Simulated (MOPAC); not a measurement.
# C3H2O3 (vinylene carbonate): PM6-DH+

What is the adiabatic ionisation energy of C3H2O3 (vinylene carbonate) at PM6-DH+? 

The calculation is run with MOPAC 23.2.5.

1 further run of the same task is left out (set aside as unsound or not needed).

**Experimental background.**

CRC Handbook of Chemistry and Physics quotes, for the gas at 298.15 K: heat of formation -100 kcal/mol.

The runs below are set against these values where they give the same quantity.

## Step 1: The structure to begin with

The species is C3H2O3 (8 atoms), meant as a singlet with charge 0. As SMILES, `O=c1occo1`. All atoms were displaced at random from a relaxed shape. The run starts from this shape.

Bond lengths: O1–C2 1.188 Å, C2–O3 1.389 Å, O3–C4 1.370 Å, C4–C5 1.340 Å, C2–O6 1.362 Å, C5–O6 1.359 Å, C4–H7 1.081 Å, C5–H8 1.058 Å. Some angles: O1–C2–O3 124.1°, O1–C2–O6 127.9°, O3–C2–O6 108.0°, C2–O3–C4 106.5°, O3–C4–C5 108.7°, C4–C5–O6 109.2°, C2–O6–C5 107.6°, O3–C4–H7 118.0°, C5–C4–H7 133.3°, C4–C5–H8 133.4°.

## Step 2: A geometry optimisation at PM6-DH+

Input file job.mop:

```
PM6-DH+ PRECISE MULLIK EF DISP GNORM=0.02 CYCLES=300 AUX(PRECISION=6) T=10M THREADS=1
C3H2O3 optimise

O     -0.937411 +1    -0.361693 +1     2.274844 +1
C     -0.469011 +1    -0.181409 +1     1.197754 +1
O     -0.958702 +1    -0.753825 +1     0.031070 +1
C     -0.169900 +1    -0.293389 +1    -0.989511 +1
C      0.753356 +1     0.533137 +1    -0.480198 +1
O      0.586848 +1     0.613019 +1     0.866135 +1
H     -0.376591 +1    -0.647007 +1    -1.989888 +1
H      1.551061 +1     1.083715 +1    -0.905542 +1
```

Launch:

```sh
$ mopac job.mop
```

job.out:

```text
MOPAC v23.2.5
PM6-DH+ CALCULATION RESULTS
[...]
 *  GNORM      - EXIT WHEN GRADIENT NORM DROPS BELOW 0.020
[...]
           Empirical Formula: C3 H2 O3  =     8 atoms
      MOLECULAR POINT GROUP   :   C2v
[...]
 CYCLE:     1 TIME:   0.008 TIME LEFT: 10.00M  GRAD.:   111.651 HEAT: -89.39207
[...]
 CYCLE:    28 TIME:   0.000 TIME LEFT: 10.00M  GRAD.:     0.018 HEAT: -93.54618
[...]
     SCF FIELD WAS ACHIEVED
[...]
                              SUM =        -93.54618 KCAL/MOL = FINAL HEAT OF FORMATION
          TOTAL ENERGY            =      -1268.02065 EV
          ELECTRONIC ENERGY       =      -3985.66938 EV
          CORE-CORE REPULSION     =       2717.64873 EV
          COSMO AREA              =        103.42 SQUARE ANGSTROMS
          COSMO VOLUME            =         88.36 CUBIC ANGSTROMS
          GRADIENT NORM           =          0.01784          =       0.00631 PER ATOM
          IONIZATION POTENTIAL    =         10.363236 EV
          HOMO LUMO ENERGIES (EV) =        -10.363 -0.320
          NO. OF FILLED LEVELS    =         16
          MOLECULAR WEIGHT        =         86.0470         POINT GROUP:  C2v
[...]
                             CARTESIAN COORDINATES
   1    O       -0.938555540    -0.362280133     2.302756307
   2    C       -0.496601616    -0.190694542     1.215134245
   3    O       -0.972037928    -0.769033359     0.022591734
   4    C       -0.157677158    -0.292994063    -1.023021796
   5    C        0.775933008     0.537377961    -0.512655252
   6    O        0.599009835     0.628408184     0.881445836
   7    H       -0.431261218    -0.671691005    -1.985566871
   8    H        1.590082308     1.126068770    -0.880565317
           Empirical Formula: C3 H2 O3  =     8 atoms
      MOLECULAR POINT GROUP   :   C2v
[...]
              NET ATOMIC CHARGES AND DIPOLE CONTRIBUTIONS
  ATOM NO.   TYPE          CHARGE      No. of ELECS.   s-Pop       p-Pop
    1          O          -0.379034        6.3790     1.84583     4.53321
    2          C           0.669748        3.3303     1.07109     2.25916
    3          O          -0.321016        6.3210     1.86083     4.46019
    4          C          -0.029364        4.0294     1.12820     2.90116
    5          C          -0.029366        4.0294     1.12820     2.90116
    6          O          -0.321016        6.3210     1.86082     4.46019
    7          H           0.205023        0.7950     0.79498
    8          H           0.205025        0.7950     0.79497
 DIPOLE           X         Y         Z       TOTAL
 POINT-CHG.     1.740     0.676    -4.283     4.672
 HYBRID        -0.210    -0.081     0.516     0.563
 SUM            1.531     0.595    -3.767     4.110
[...]
 * JOB ENDED NORMALLY *
[...]
```

It took 0.12 s on 1 thread of AMD EPYC 7R13 (Zen 3), shared host.

The path in brief:

```
step  energy from the first frame kept (eV)  largest force (eV/Å)
   0                                 0.0000                2.6431
   2                                -0.0990                2.3903
   4                                -0.1636                0.8368
   6                                -0.1705                0.5084
   8                                -0.1767                0.2961
  10                                -0.1787                0.1981
  12                                -0.1798                0.0804
  14                                -0.1800                0.0379
  16                                -0.1801                0.0141
  18                                -0.1801                0.0158
  20                                -0.1801                0.0024
  22                                -0.1801                0.0015
  24                                -0.1801                0.0010
  26                                -0.1801                0.0008
  27                                -0.1801                0.0004
```

After the run. Bond lengths: O1–C2 1.186 Å, C2–O3 1.408 Å, O3–C4 1.408 Å, C4–C5 1.350 Å, C2–O6 1.408 Å, C5–O6 1.408 Å, C4–H7 1.070 Å, C5–H8 1.070 Å. Some angles: O1–C2–O3 126.2°, O1–C2–O6 126.2°, O3–C2–O6 107.5°, C2–O3–C4 107.1°, O3–C4–C5 109.1°, C4–C5–O6 109.1°, C2–O6–C5 107.1°, O3–C4–H7 113.6°, C5–C4–H7 137.3°, C4–C5–H8 137.3°.

## Step 3: The doublet cation: a geometry optimisation at PM6-DH+

Input file calc.mop:

```
PM6-DH+ DISP CHARGE=1 CYCLES=300 DOUBLET UHF GNORM=0.05 AUX(PRECISION=6) T=10M THREADS=1
C3H2O3

O -0.938556 1 -0.362280 1 2.302756 1
C -0.496602 1 -0.190695 1 1.215134 1
O -0.972038 1 -0.769033 1 0.022592 1
C -0.157677 1 -0.292994 1 -1.023022 1
C 0.775933 1 0.537378 1 -0.512655 1
O 0.599010 1 0.628408 1 0.881446 1
H -0.431261 1 -0.671691 1 -1.985567 1
H 1.590082 1 1.126069 1 -0.880565 1
```

Launch:

```sh
$ mopac calc.mop
```

calc.out, cut to the lines that bear on the results:

```text
MOPAC v23.2.5
PM6-DH+ CALCULATION RESULTS
[...]
 *  GNORM      - EXIT WHEN GRADIENT NORM DROPS BELOW 0.050
[...]
           Empirical Formula: C3 H2 O3  =     8 atoms
      MOLECULAR POINT GROUP   :   C2v
[...]
 CYCLE:     1 TIME:   0.000 TIME LEFT: 10.00M  GRAD.:   200.698 HEAT:  137.1547
[...]
 CYCLE:    25 TIME:   0.000 TIME LEFT: 10.00M  GRAD.:     0.042 HEAT:  126.0015
[...]
     SCF FIELD WAS ACHIEVED
[...]
                              SUM =        126.00150 KCAL/MOL = FINAL HEAT OF FORMATION
          TOTAL ENERGY            =      -1258.49972 EV
          ELECTRONIC ENERGY       =      -3960.86187 EV
          CORE-CORE REPULSION     =       2702.36215 EV
          COSMO AREA              =        104.30 SQUARE ANGSTROMS
          COSMO VOLUME            =         89.08 CUBIC ANGSTROMS
          GRADIENT NORM           =          0.04185          =       0.01479 PER ATOM
          IONIZATION POTENTIAL    =         16.288991 EV
          ALPHA SOMO LUMO (EV)    =        -16.289 -7.186
          BETA  SOMO LUMO (EV)    =        -18.042 -8.635
          NO. OF ALPHA ELECTRONS  =         16
          NO. OF BETA  ELECTRONS  =         15
          MOLECULAR WEIGHT        =         86.0470         POINT GROUP:  C2v
[...]
                             CARTESIAN COORDINATES
[...]
              NET ATOMIC CHARGES AND DIPOLE CONTRIBUTIONS
  ATOM NO.   TYPE          CHARGE      No. of ELECS.   s-Pop       p-Pop
    1          O          -0.063220        6.0632     1.84261     4.22061
    2          C           0.566532        3.4335     1.11902     2.31445
    3          O          -0.147868        6.1479     1.86103     4.28683
    4          C           0.127147        3.8729     1.18324     2.68961
    5          C           0.127765        3.8722     1.18321     2.68902
    6          O          -0.148025        6.1480     1.86111     4.28692
    7          H           0.268841        0.7312     0.73116
    8          H           0.268829        0.7312     0.73117
 DIPOLE           X         Y         Z       TOTAL
 POINT-CHG.     2.062     0.802    -5.076     5.537
 HYBRID        -0.252    -0.098     0.620     0.676
 SUM            1.810     0.704    -4.456     4.861
[...]
                    (S**2)  =    0.757913
[...]
 * JOB ENDED NORMALLY *
[...]
```

Run time: 0.1 s. Hardware: 1 thread of AMD EPYC 7R13 (Zen 3), shared host.

Steps, from the record of the run:

```
step  energy from the first frame kept (eV)  largest force (eV/Å)
   0                                 0.0000                4.6858
   1                                -0.4090                2.9649
   2                                -0.4508                1.6988
   3                                -0.4726                0.7568
   4                                -0.4800                0.3687
   5                                -0.4820                0.1478
   6                                -0.4826                0.1523
   7                                -0.4826                0.2135
   8                                -0.4832                0.1102
   9                                -0.4834                0.0341
  10                                -0.4835                0.0854
  11                                -0.4836                0.0258
  12                                -0.4836                0.0287
  13                                -0.4836                0.0064
  14                                -0.4836                0.0046
  15                                -0.4836                0.0028
  16                                -0.4836                0.0022
  17                                -0.4836                0.0023
  18                                -0.4836                0.0015
  19                                -0.4836                0.0037
  20                                -0.4836                0.0031
  21                                -0.4836                0.0014
  22                                -0.4836                0.0014
  23                                -0.4836                0.0013
  24                                -0.4836                0.0013
```

After the run. Bond lengths: O1–C2 1.159 Å, C2–O3 1.476 Å, O3–C4 1.327 Å, C4–C5 1.436 Å, C2–O6 1.476 Å, C5–O6 1.327 Å, C4–H7 1.097 Å, C5–H8 1.097 Å. Some angles: O1–C2–O3 128.4°, O1–C2–O6 128.3°, O3–C2–O6 103.3°, C2–O3–C4 109.0°, O3–C4–C5 109.3°, C4–C5–O6 109.3°, C2–O6–C5 109.0°, O3–C4–H7 117.8°, C5–C4–H7 132.9°, C4–C5–H8 132.9°.

## Step 4: Results

Level: PM6-DH+.

| quantity | value |
| --- | --- |
| run 1, PM6-DH+: total energy at the end | -46.59890 Eh |
| run 1, PM6-DH+: dipole moment | 4.11 D |
| run 1, PM6-DH+: HOMO energy | -10.36 eV |
| run 1, PM6-DH+: LUMO energy | -0.32 eV |
| run 1, PM6-DH+: HOMO–LUMO gap | 10.04 eV |
| run 1, PM6-DH+: dispersion energy | -1.41 kJ/mol |
| run 1, PM6-DH+: heat of formation | -93.5 kcal/mol |
| doublet cation: total energy at the end | -46.24901 Eh |
| doublet cation: HOMO energy (over α and β) | -16.29 eV |
| doublet cation: LUMO energy (over α and β) | -8.63 eV |
| doublet cation: dispersion energy | -1.45 kJ/mol |
| doublet cation: heat of formation | 126.0 kcal/mol |
| doublet cation: ⟨S²⟩ | 0.758 |
| adiabatic ionisation energy (to the doublet cation, no zero-point term) | 9.520 eV |

In words: The adiabatic ionisation energy (to the doublet cation, no zero-point term) is 9.52 eV (220 kcal/mol). The optimisation (run 1, PM6-DH+) took 27 steps and changed the energy by -0.180 eV. Mulliken charges (run 1, PM6-DH+) run from -0.40 on O1 to +0.72 on C2. The measured heat of formation at 298 K is -100.0 kcal/mol (CRC Handbook of Chemistry and Physics); the method is off by +6.5 kcal/mol. The optimisation (doublet cation) took 24 steps and changed the energy by -0.484 eV.
